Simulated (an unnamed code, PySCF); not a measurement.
For zinc-blende InSb, r²SCAN+SOC in the unnamed code (PAW) gives:

lattice parameter a: 6.556 Å
bulk modulus: 43.2 GPa

**Question.** What does MP2 (GTH pseudopotentials, Gaussian basis, no spin–orbit coupling, In 4d left out of the correlation; PySCF) give for the same quantities?

**Answer.** 
- lattice constant a: 6.567 Å (rises by 0.2 %, which is within the MP2 value's numerical uncertainty of at least 0.02 Å: the two levels agree here)
- bulk modulus: 46.1 GPa (increases by 6.7 %)

For comparison: lattice constant a 6.468 Å (measured, static lattice: zero-point anharmonic expansion removed; as tabulated in Mejia-Rodriguez and Trickey (2018), arXiv:1807.09216); bulk modulus 46.1 GPa (measured, 0 K value with the zero-point phonon effect removed; as tabulated in Mejia-Rodriguez and Trickey (2018), arXiv:1807.09216).

Changes are worked out from the printed values.

Unless a cell is named, each level is at its own relaxed cell (r²SCAN+SOC 35.22, MP2 35.40 Å³/atom).

The unnamed code's density-functional and Hartree–Fock values are scalar-relativistic unless marked +SOC, with PAW data made under PBE.

The unnamed code is a quantum-chemistry and plane-wave program.
